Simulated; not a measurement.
InN:
```
CELL_PARAMETERS angstrom
      3.50337     0.00000     0.00000
     -1.75169     3.03401     0.00000
      0.00000     0.00000     5.66352
ATOMIC_POSITIONS crystal
  In 0.66667 0.33333 0.00190
  In 0.33333 0.66667 0.50190
  N  0.66667 0.33333 0.62330
  N  0.33333 0.66667 0.12330
```

Relaxed with LDA. Special points in fractions of this cell's reciprocal vectors: Γ (0.000, 0.000, 0.000); M (0.500, 0.000, 0.000); K (0.333, 0.333, 0.000); A (0.000, 0.000, 0.500); L (0.500, 0.000, 0.500); H (0.333, 0.333, 0.500).

**Question.** List the band energies nearest the Fermi level at these points for plane-wave PAW LDA.

**Answer.** In eV from the Fermi level; about four levels below and three above (degenerate sets whole), none deeper than 8.9 eV; points with the same levels are listed once.

```tsv
k	below	above
Γ	-0.20 -0.05 -0.02 -0.02	2.78 6.84 9.07 9.07
M	-3.60 -2.48 -1.83 -0.95	3.86 4.41 5.19
K	-4.51 -2.51 -2.51 -2.27	4.79 5.79 5.79
A	-0.49 -0.49 -0.49 -0.49	2.36 2.36 6.99 6.99
L	-1.75 -1.75 -1.66 -1.66	3.37 3.37 6.56 6.56
H	-3.52 -3.52 -1.35 -1.35	5.23 5.23 6.05 6.05
```

Space group P6_3mc (wurtzite). The LDA relaxation kept the symmetry of its start; of distortions, only those at the zone centre were tested. The measured gap is 0.77 eV (E0, Γ; static lattice; as given in arXiv:2302.06325), which this level misses. The Fermi level of a semimetal is unsure by some 0.05 eV on such meshes. Spin–orbit coupling is left out wherever it is not named.

Potentials: the later of the program's two PAW sets.
